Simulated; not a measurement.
InSb:
```yaml
crystal:
  lattice:
    - [0.00000, 3.31767, 3.31767]
    - [3.31767, 0.00000, 3.31767]
    - [3.31767, 3.31767, 0.00000]
  atoms:
    - { symbol: In, position: [0.00000, 0.00000, 0.00000] }
    - { symbol: Sb, position: [0.75000, 0.75000, 0.75000] }
```

Relaxed with PBE. Special points in fractions of this cell's reciprocal vectors: Γ (0.000, 0.000, 0.000); X (0.500, 0.000, 0.500); U (0.625, 0.250, 0.625); K (0.375, 0.375, 0.750); L (0.500, 0.500, 0.500); W (0.500, 0.250, 0.750).

Question: List the band energies nearest the Fermi level at these points for DFT-PBE with PAW potentials.

Answer: In eV from the Fermi level; about four levels below and three above (degenerate sets whole), none deeper than 8.9 eV; points with the same levels are listed once.

| k | below | above |
|---|---|---|
| Γ | -0.61 -0.02 -0.02 -0.02 | 2.96 2.96 2.96 |
| X | -8.59 -5.63 -2.05 -2.05 | 1.35 1.46 7.73 7.73 |
| U | -8.62 -5.51 -2.82 -1.73 | 1.64 3.58 6.01 |
| L | -5.31 -0.92 -0.92 | 0.41 3.79 3.79 |
| W | -8.56 -5.53 -2.59 -2.45 | 3.24 3.97 4.08 |

Space group F-43m (zinc blende). The cell was relaxed with PBE under the symmetry of its start. The measured gap is 0.26 eV (E0, Γ; static lattice; as given in arXiv:2302.06325), which this level misses. The Fermi level of a semimetal is unsure by some 0.05 eV on such meshes. Spin–orbit coupling is left out wherever it is not named.

Potentials: the earlier of the program's two PAW sets.
